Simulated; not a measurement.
# Cl2 with CH3Cl: superposition error and deformation, part 2 of 3

Gaussian basis. Earlier steps stand in the parts before.

## (13) CCSD(T)/def2-TZVPPD

The inputs:

a/in.yaml

```yaml
crystal:
  periodic: [false, false, false]
  atoms:
    - {symbol: Cl, position_ang: [0.419469, 0.000776, -3.982823]}
    - {symbol: Cl, position_ang: [-0.459823, 0.059066, -2.192079]}
basis:
  gaussian: {orbitals: "def2-TZVPPD.json"}
correlation: {method: ccsd_t}
```

b/in.yaml

```yaml
crystal:
  periodic: [false, false, false]
  atoms:
    - {symbol: C, position_ang: [0.147933, -0.024175, 1.287301]}
    - {symbol: Cl, position_ang: [-1.509903, 0.120549, 0.668046]}
    - {symbol: H, position_ang: [0.720449, 0.831515, 0.938209]}
    - {symbol: H, position_ang: [0.576496, -0.948357, 0.907702]}
    - {symbol: H, position_ang: [0.105478, -0.039374, 2.373644]}
basis:
  gaussian: {orbitals: "def2-TZVPPD.json"}
correlation: {method: ccsd_t}
```

One command serves all of them, each in its own folder.

Command:

```sh
> dft run in.yaml --threads 4 --pin off --events-out ev --progress --plain --max-ram 9574MiB
```

Log of a (excerpt; [...] marks lines left out):

```text
Functional definition: HF
  name "HF"
  cite "Fock, Z. Phys. 61, 126 (1930) doi:10.1007/BF01340294"
  parent pbe
[...]
597 factors; integrals over basis functions are off by at most 9.8e-4 eV
[...]
mean field -25006.83826012 eV, -918.9843558157 hartree, gradient 2.4e-6 eV, S^2 0.000000; 0 other end points of the search recorded, 0 dependent functions left out
10 core orbitals not correlated: weight in the atoms' cores, before any rotation towards them, 1.000 or more for the frozen orbitals, at most 0.000 for the correlated occupied ones
reference -25006.83826012 eV, -918.9843558157 hartree; 7, 7 occupied and 85, 85 virtual orbitals, 597 factors
second order -10.39625109 eV of doubles, -0.00000000 eV of singles
cycle   1  -10.99356885 eV  change   -6.0e-1 eV  update   6.3e-2
[...]
cycle   9  -11.30066643 eV  change   -7.2e-7 eV  update   5.1e-6
perturbative correction -0.50541399 eV, -0.0185736215 hartree
Total energy: -25018.64434054 eV, -919.4182212685 hartree
```

b printed (excerpt; [...] marks lines left out):

```text
[... 4 set-up lines as earlier in the session ...]
[...]
789 factors; integrals over basis functions are off by at most 1.0e-3 eV
[...]
mean field -13582.34050346 eV, -499.1418070611 hartree, gradient 2.8e-6 eV, S^2 0.000000; 0 other end points of the search recorded, 0 dependent functions left out
6 core orbitals not correlated: weight in the atoms' cores, before any rotation towards them, 1.000 or more for the frozen orbitals, at most 0.000 for the correlated occupied ones
reference -13582.34050346 eV, -499.1418070611 hartree; 7, 7 occupied and 126, 126 virtual orbitals, 789 factors
second order -10.21121088 eV of doubles, -0.00000000 eV of singles
cycle   1  -10.77127495 eV  change   -5.6e-1 eV  update   5.9e-2
[...]
cycle   8  -11.05388626 eV  change   -1.0e-5 eV  update   1.2e-5
perturbative correction -0.43185262 eV, -0.0158702912 hartree
Total energy: -13593.82624234 eV, -499.5639001796 hartree
```

They took 0.95 s (a), 4.2 s (b) on 4 threads of Arm Neoverse V1, shared host; peak memory 0.73 GiB.

## (14) Relaxing Cl2 alone

relax-a/in.yaml reads:

```yaml
crystal:
  periodic: [false, false, false]
  atoms:
    - {symbol: Cl, position_ang: [0.419469, 0.000776, -3.982823]}
    - {symbol: Cl, position_ang: [-0.459823, 0.059066, -2.192079]}
basis:
  gaussian: {orbitals: def2-TZVP}
hamiltonian: {xc: pbe0, dispersion: d4}
relax: {f_tol: 0.005, max_steps: 200}
```

Command:

```sh
> dft run in.yaml --threads 4 --pin off --events-out ev --progress --plain --max-ram 9574MiB
```

Log (excerpt; [...] marks lines left out):

```text
[... 5 set-up lines as earlier in the session ...]
[...]
536 factors; their error is unknown
[...]
mean field -25036.90592687 eV, -920.0893221883 hartree, gradient 3.6e-6 eV, S^2 0.000000; 0 other end points of the search recorded, 0 dependent functions left out
[...]
reference -25036.90783387 eV, -920.0893922689 hartree; 17, 17 occupied and 57, 57 virtual orbitals, 536 factors
Total energy: -25036.93282756 eV, -920.0903107701 hartree
Atom 0 at     0.416501     0.000973    -3.976779 Å, force     0.000516    -0.000034    -0.001052 eV/Å
Atom 1 at    -0.456855     0.058869    -2.198123 Å, force    -0.000516     0.000034     0.001052 eV/Å
Dipole moment:    -0.000000    -0.000000     0.000000 e Å
```

It took 1.1 s on 4 threads of Arm Neoverse V1, shared host.

Relaxation path:

```tsv
step	energy from step 1 (eV)	largest force component (eV/Å)
1	0.0000	0.2512
2	-0.0019	0.0011
```

The bond:

```tsv
bond	before (Å)	after (Å)	change (Å)
Cl1–Cl2	1.996	1.982	-0.013
```

## (15) Relaxing CH3Cl alone

relax-b/in.yaml reads:

```yaml
crystal:
  periodic: [false, false, false]
  atoms:
    - {symbol: C, position_ang: [0.147933, -0.024175, 1.287301]}
    - {symbol: Cl, position_ang: [-1.509903, 0.120549, 0.668046]}
    - {symbol: H, position_ang: [0.720449, 0.831515, 0.938209]}
    - {symbol: H, position_ang: [0.576496, -0.948357, 0.907702]}
    - {symbol: H, position_ang: [0.105478, -0.039374, 2.373644]}
basis:
  gaussian: {orbitals: def2-TZVP}
hamiltonian: {xc: pbe0, dispersion: d4}
relax: {f_tol: 0.005, max_steps: 200}
```

Command:

```sh
> dft run in.yaml --threads 4 --pin off --events-out ev --progress --plain --max-ram 9574MiB
```

Log (excerpt; [...] marks lines left out):

```text
[... 5 set-up lines as earlier in the session ...]
[...]
580 factors; their error is unknown
[...]
mean field -13603.92433241 eV, -499.9349981449 hartree, gradient 6.1e-5 eV, S^2 0.000000; 0 other end points of the search recorded, 0 dependent functions left out
[...]
Atom 1 at    -1.510715     0.120629     0.666795 Å, force    -0.000034     0.000003     0.000002 eV/Å
Atom 2 at     0.720878     0.830831     0.939941 Å, force     0.000019    -0.000014     0.000016 eV/Å
Atom 3 at     0.577010    -0.947804     0.909446 Å, force     0.000021     0.000009     0.000015 eV/Å
Atom 4 at     0.108881    -0.039628     2.372745 Å, force     0.000004    -0.000001     0.000023 eV/Å
Dipole moment:     0.372839    -0.032550     0.139479 e Å
```

Run time: 2.5 s. Hardware: 4 threads of Arm Neoverse V1, shared host.

Along the way:

```tsv
step	energy from step 1 (eV)	largest force component (eV/Å)
1	0.0000	0.0987
2	-0.0002	0.0545
3	-0.0003	0.0098
4	-0.0003	0.0001
```

Distances of close pairs at the start and the end, largest changes first:

```tsv
bond	before (Å)	after (Å)	change (Å)
C1–Cl2	1.776	1.773	-0.003
C1–H3	1.087	1.087	+0.000
C1–H4	1.087	1.087	+0.000
C1–H5	1.087	1.087	+0.000
```

## (16) PBE-D4/def2-TZVPPD

free-a/in.yaml reads:

```yaml
crystal:
  periodic: [false, false, false]
  atoms:
    - {symbol: Cl, position_ang: [0.416501, 0.000973, -3.976779]}
    - {symbol: Cl, position_ang: [-0.456855, 0.058869, -2.198123]}
basis:
  gaussian: {orbitals: "def2-TZVPPD.json"}
hamiltonian: {xc: pbe, dispersion: d4}
```

free-b/in.yaml reads:

```yaml
crystal:
  periodic: [false, false, false]
  atoms:
    - {symbol: C, position_ang: [0.144399, -0.023869, 1.285975]}
    - {symbol: Cl, position_ang: [-1.510715, 0.120629, 0.666795]}
    - {symbol: H, position_ang: [0.720878, 0.830831, 0.939941]}
    - {symbol: H, position_ang: [0.577010, -0.947804, 0.909446]}
    - {symbol: H, position_ang: [0.108881, -0.039628, 2.372745]}
basis:
  gaussian: {orbitals: "def2-TZVPPD.json"}
hamiltonian: {xc: pbe, dispersion: d4}
```

One command serves all of them, each in its own folder.

Command:

```sh
> dft run in.yaml --threads 4 --pin off --events-out ev --progress --plain --max-ram 9574MiB
```

Log of free-a (excerpt; [...] marks lines left out):

```text
[... 4 set-up lines as earlier in the session ...]
[...]
648 factors; their error is unknown
[...]
mean field -25035.10662301 eV, -920.0231989908 hartree, gradient 4.2e-5 eV, S^2 0.000000; 0 other end points of the search recorded, 0 dependent functions left out
reference -25035.10667841 eV, -920.0232010268 hartree; 17, 17 occupied and 85, 85 virtual orbitals, 648 factors
Total energy: -25035.13697492 eV, -920.0243144029 hartree
```

Log of free-b (excerpt; [...] marks lines left out):

```text
[... 4 set-up lines as earlier in the session ...]
[...]
675 factors; their error is unknown
[...]
mean field -13602.76048469 eV, -499.8922275302 hartree, gradient 1.2e-5 eV, S^2 0.000000; 0 other end points of the search recorded, 0 dependent functions left out
reference -13602.76053400 eV, -499.8922293422 hartree; 13, 13 occupied and 126, 126 virtual orbitals, 675 factors
Total energy: -13602.81081638 eV, -499.8940771858 hartree
```

Wall times: 0.4 s (free-a), 0.6 s (free-b) on 4 threads of Arm Neoverse V1, shared host.

## (17) r2SCAN-D4/def2-TZVPPD

The same edit goes into each in.yaml of step 16 (free-a, free-b):

```diff
-hamiltonian: {xc: pbe, dispersion: d4}
+hamiltonian: {xc: r2scan, dispersion: d4}
```

One command serves all of them, each in its own folder.

Command:

```sh
> dft run in.yaml --threads 4 --pin off --events-out ev --progress --plain --max-ram 9574MiB
```

free-a printed (excerpt; [...] marks lines left out):

```text
[... 5 set-up lines as earlier in the session ...]
[...]
648 factors; their error is unknown
[...]
mean field -25043.44679296 eV, -920.3296945834 hartree, gradient 8.8e-6 eV, S^2 0.000000; 0 other end points of the search recorded, 0 dependent functions left out
reference -25043.44681108 eV, -920.3296952493 hartree; 17, 17 occupied and 85, 85 virtual orbitals, 648 factors
Total energy: -25043.45284627 eV, -920.3299170383 hartree
```

Log of free-b (excerpt; [...] marks lines left out):

```text
[... 5 set-up lines as earlier in the session ...]
[...]
675 factors; their error is unknown
[...]
mean field -13607.89189285 eV, -500.0808033018 hartree, gradient 4.7e-5 eV, S^2 0.000000; 0 other end points of the search recorded, 0 dependent functions left out
reference -13607.89191019 eV, -500.0808039391 hartree; 13, 13 occupied and 126, 126 virtual orbitals, 675 factors
Total energy: -13607.90319674 eV, -500.0812187120 hartree
```

Wall times: 1 s (free-a), 1.4 s (free-b) on 4 threads of Arm Neoverse V1, shared host.

## (18) PBE0-D4/def2-TZVPPD

The same edit goes into each in.yaml of step 17 (free-a, free-b):

```diff
-hamiltonian: {xc: r2scan, dispersion: d4}
+hamiltonian: {xc: pbe0, dispersion: d4}
+output: {orbitals: {seedname: orbitals}}
```

The same command starts each run, in its folder.

Command:

```sh
> dft run in.yaml --threads 4 --pin off --events-out ev --progress --plain --max-ram 9574MiB
```

free-a printed (excerpt; [...] marks lines left out):

```text
[... 5 set-up lines as earlier in the session ...]
[...]
668 factors; their error is unknown
[...]
mean field -25036.95619159 eV, -920.0911693823 hartree, gradient 6.6e-5 eV, S^2 0.000000; 0 other end points of the search recorded, 0 dependent functions left out
reference -25036.95623067 eV, -920.0911708188 hartree; 17, 17 occupied and 85, 85 virtual orbitals, 668 factors
Total energy: -25036.98122436 eV, -920.0920893200 hartree
```

Output in free-b (excerpt; [...] marks lines left out):

```text
[... 5 set-up lines as earlier in the session ...]
[...]
685 factors; their error is unknown
[...]
mean field -13603.98330979 eV, -499.9371655235 hartree, gradient 6.3e-5 eV, S^2 0.000000; 0 other end points of the search recorded, 0 dependent functions left out
reference -13603.98334589 eV, -499.9371668503 hartree; 13, 13 occupied and 126, 126 virtual orbitals, 685 factors
Total energy: -13604.02439323 eV, -499.9386753122 hartree
```

Wall times: 0.5 s (free-a), 0.75 s (free-b) on 4 threads of Arm Neoverse V1, shared host.

## (19) B3LYP-D4/def2-TZVPPD

The same edit goes into each in.yaml of step 18 (free-a, free-b):

```diff
-hamiltonian: {xc: pbe0, dispersion: d4}
-output: {orbitals: {seedname: orbitals}}
+hamiltonian: {xc: {name: B3LYP}, dispersion: d4}
```

One command serves all of them, each in its own folder.

Command:

```sh
> dft run in.yaml --threads 4 --pin off --events-out ev --progress --plain --max-ram 9574MiB
```

free-a printed (excerpt; [...] marks lines left out):

```text
[... 6 set-up lines as earlier in the session ...]
[...]
668 factors; their error is unknown
[...]
mean field -25046.00456226 eV, -920.4236908715 hartree, gradient 8.9e-5 eV, S^2 0.000000; 0 other end points of the search recorded, 0 dependent functions left out
reference -25046.00479062 eV, -920.4236992635 hartree; 17, 17 occupied and 85, 85 virtual orbitals, 668 factors
Total energy: -25046.05539713 eV, -920.4255590183 hartree
```

Log of free-b (excerpt; [...] marks lines left out):

```text
[... 6 set-up lines as earlier in the session ...]
[...]
685 factors; their error is unknown
[...]
mean field -13610.04376736 eV, -500.1598832313 hartree, gradient 5.7e-5 eV, S^2 0.000000; 0 other end points of the search recorded, 0 dependent functions left out
reference -13610.04399494 eV, -500.1598915950 hartree; 13, 13 occupied and 126, 126 virtual orbitals, 685 factors
Total energy: -13610.12581460 eV, -500.1628984119 hartree
```

Times: 0.5 s (free-a), 0.85 s (free-b) on 4 threads of Arm Neoverse V1, shared host.

## (20) wB97X-V/def2-TZVPPD

Each input of step 19 (free-a, free-b) changes in the same lines:

```diff
-hamiltonian: {xc: {name: B3LYP}, dispersion: d4}
+hamiltonian: {xc: {name: wB97X-V}}
```

Each run has its own folder and the same command.

Command:

```sh
> dft run in.yaml --threads 4 --pin off --events-out ev --progress --plain --max-ram 9574MiB
```

Output in free-a (excerpt; [...] marks lines left out):

```text
[... 5 set-up lines as earlier in the session ...]
[...]
      + integral(e_c_pw_opposite_spin*poly(b97_u_opposite, cos0, cos1)) + vv10(b, c)
654 factors; their error is unknown
114 factors; integrals over basis functions are off by at most 7.8e-5 eV
[...]
mean field -25041.37380174 eV, -920.2535135611 hartree, gradient 2.2e-5 eV, S^2 0.000000; 0 other end points of the search recorded, 0 dependent functions left out
reference -25041.37379920 eV, -920.2535134677 hartree; 17, 17 occupied and 85, 85 virtual orbitals, 654 factors
Total energy: -25041.37379920 eV, -920.2535134677 hartree
```

free-b printed (excerpt; [...] marks lines left out):

```text
[... 5 set-up lines as earlier in the session ...]
[...]
      + integral(e_c_pw_opposite_spin*poly(b97_u_opposite, cos0, cos1)) + vv10(b, c)
678 factors; their error is unknown
181 factors; integrals over basis functions are off by at most 2.8e-5 eV
[...]
mean field -13607.29049793 eV, -500.0587024463 hartree, gradient 1.2e-5 eV, S^2 0.000000; 0 other end points of the search recorded, 0 dependent functions left out
reference -13607.29049560 eV, -500.0587023605 hartree; 13, 13 occupied and 126, 126 virtual orbitals, 678 factors
Total energy: -13607.29049560 eV, -500.0587023605 hartree
```

They took 1.2 s (free-a), 1.9 s (free-b) on 4 threads of Arm Neoverse V1, shared host.

## (21) wB97M-V/def2-TZVPPD

Each input of step 20 (free-a, free-b) changes in the same lines:

```diff
-hamiltonian: {xc: {name: wB97X-V}}
+hamiltonian: {xc: {name: wB97M-V}}
```

One command serves all of them, each in its own folder.

Command:

```sh
> dft run in.yaml --threads 4 --pin off --events-out ev --progress --plain --max-ram 9574MiB
```

free-a printed (excerpt; [...] marks lines left out):

```text
[... 5 set-up lines as earlier in the session ...]
  # Of w^i u^j: cxij and so on, Table III.
[...]
  gx(w, u) = 1 - cx + cx01*u + cx10*w
[...]
      + integral(e_c_pw_mod_opposite_spin*gos(b97_w_opposite, b97_u_opposite)) + vv10(b, c)
654 factors; their error is unknown
114 factors; integrals over basis functions are off by at most 7.8e-5 eV
[...]
mean field -25043.96062538 eV, -920.3485775765 hartree, gradient 1.7e-5 eV, S^2 0.000000; 0 other end points of the search recorded, 0 dependent functions left out
reference -25043.96069185 eV, -920.3485800194 hartree; 17, 17 occupied and 85, 85 virtual orbitals, 654 factors
Total energy: -25043.96069185 eV, -920.3485800194 hartree
```

Log of free-b (excerpt; [...] marks lines left out):

```text
[... 5 set-up lines as earlier in the session ...]
  # Of w^i u^j: cxij and so on, Table III.
[...]
  gx(w, u) = 1 - cx + cx01*u + cx10*w
[...]
      + integral(e_c_pw_mod_opposite_spin*gos(b97_w_opposite, b97_u_opposite)) + vv10(b, c)
678 factors; their error is unknown
181 factors; integrals over basis functions are off by at most 2.8e-5 eV
[...]
mean field -13608.06665196 eV, -500.0872255806 hartree, gradient 6.3e-5 eV, S^2 0.000000; 0 other end points of the search recorded, 0 dependent functions left out
reference -13608.06671191 eV, -500.0872277837 hartree; 13, 13 occupied and 126, 126 virtual orbitals, 678 factors
Total energy: -13608.06671191 eV, -500.0872277837 hartree
```

Wall times: 1.5 s (free-a), 2.1 s (free-b) on 4 threads of Arm Neoverse V1, shared host.

## (22) B2PLYP/def2-TZVPPD

The same edit goes into each in.yaml of step 21 (free-a, free-b):

```diff
-hamiltonian: {xc: {name: wB97M-V}}
+hamiltonian: {xc: {name: B2PLYP}}
```

One command serves all of them, each in its own folder.

Command:

```sh
> dft run in.yaml --threads 4 --pin off --events-out ev --progress --plain --max-ram 9574MiB
```

Log of free-a (excerpt; [...] marks lines left out):

```text
[... 5 set-up lines as earlier in the session ...]
[...]
597 factors; integrals over basis functions are off by at most 9.7e-4 eV
[...]
mean field -25034.68673848 eV, -920.0077685190 hartree, gradient 3.3e-7 eV, S^2 0.000000; 0 other end points of the search recorded, 0 dependent functions left out
10 core orbitals not correlated: weight in the atoms' cores, before any rotation towards them, 1.000 or more for the frozen orbitals, at most 0.000 for the correlated occupied ones
reference -25034.68687957 eV, -920.0077737039 hartree; 7, 7 occupied and 85, 85 virtual orbitals, 597 factors
second order -12.72695331 eV of doubles, -0.00000000 eV of singles
Total energy: -25038.12315696 eV, -920.1340545690 hartree
```

Output in free-b (excerpt; [...] marks lines left out):

```text
[... 5 set-up lines as earlier in the session ...]
[...]
789 factors; integrals over basis functions are off by at most 1.1e-3 eV
[...]
mean field -13601.53706135 eV, -499.8472675517 hartree, gradient 3.3e-6 eV, S^2 0.000000; 0 other end points of the search recorded, 0 dependent functions left out
6 core orbitals not correlated: weight in the atoms' cores, before any rotation towards them, 1.000 or more for the frozen orbitals, at most 0.000 for the correlated occupied ones
reference -13601.53720133 eV, -499.8472726957 hartree; 7, 7 occupied and 126, 126 virtual orbitals, 789 factors
second order -12.36352004 eV of doubles, -0.00000000 eV of singles
Total energy: -13604.87535174 eV, -499.9699474607 hartree
```

Times: 0.81 s (free-a), 1.2 s (free-b) on 4 threads of Arm Neoverse V1, shared host.

## (23) BLYP-D4/def2-TZVPPD

Each input of step 22 (free-a, free-b) changes in the same lines:

```diff
-hamiltonian: {xc: {name: B2PLYP}}
+hamiltonian: {xc: {name: BLYP}, dispersion: d4}
```

One command serves all of them, each in its own folder.

Command:

```sh
> dft run in.yaml --threads 4 --pin off --events-out ev --progress --plain --max-ram 9574MiB
```

free-a printed (excerpt; [...] marks lines left out):

```text
[... 4 set-up lines as earlier in the session ...]
[...]
648 factors; their error is unknown
[...]
mean field -25045.21619082 eV, -920.3947187554 hartree, gradient 5.9e-5 eV, S^2 0.000000; 0 other end points of the search recorded, 0 dependent functions left out
reference -25045.21649045 eV, -920.3947297666 hartree; 17, 17 occupied and 85, 85 virtual orbitals, 648 factors
Total energy: -25045.28534490 eV, -920.3972601210 hartree
```

free-b printed (excerpt; [...] marks lines left out):

```text
[... 4 set-up lines as earlier in the session ...]
[...]
675 factors; their error is unknown
[...]
mean field -13608.74508353 eV, -500.1121574811 hartree, gradient 1.6e-5 eV, S^2 0.000000; 0 other end points of the search recorded, 0 dependent functions left out
reference -13608.74539134 eV, -500.1121687928 hartree; 13, 13 occupied and 126, 126 virtual orbitals, 675 factors
Total energy: -13608.86327661 eV, -500.1165009967 hartree
```

Times: 0.45 s (free-a), 0.7 s (free-b) on 4 threads of Arm Neoverse V1, shared host.

## (24) revPBE-D4/def2-TZVPPD

The same edit goes into each in.yaml of step 23 (free-a, free-b):

```diff
-hamiltonian: {xc: {name: BLYP}, dispersion: d4}
+hamiltonian: {xc: {name: revPBE}, dispersion: d4}
```

Each run has its own folder and the same command.

Command:

```sh
> dft run in.yaml --threads 4 --pin off --events-out ev --progress --plain --max-ram 9574MiB
```

Log of free-a (excerpt; [...] marks lines left out):

```text
[... 4 set-up lines as earlier in the session ...]
[...]
648 factors; their error is unknown
[...]
mean field -25040.74266602 eV, -920.2303197513 hartree, gradient 4.0e-5 eV, S^2 0.000000; 0 other end points of the search recorded, 0 dependent functions left out
reference -25040.74273589 eV, -920.2303223190 hartree; 17, 17 occupied and 85, 85 virtual orbitals, 648 factors
Total energy: -25040.83268571 eV, -920.2336279137 hartree
```

Log of free-b (excerpt; [...] marks lines left out):

```text
[... 4 set-up lines as earlier in the session ...]
[...]
675 factors; their error is unknown
[...]
mean field -13606.91904451 eV, -500.0450517846 hartree, gradient 1.1e-5 eV, S^2 0.000000; 0 other end points of the search recorded, 0 dependent functions left out
reference -13606.91910637 eV, -500.0450540580 hartree; 13, 13 occupied and 126, 126 virtual orbitals, 675 factors
Total energy: -13607.10972139 eV, -500.0520590310 hartree
```

Times: 0.4 s (free-a), 0.6 s (free-b) on 4 threads of Arm Neoverse V1, shared host.

[end of part 2 of 3]
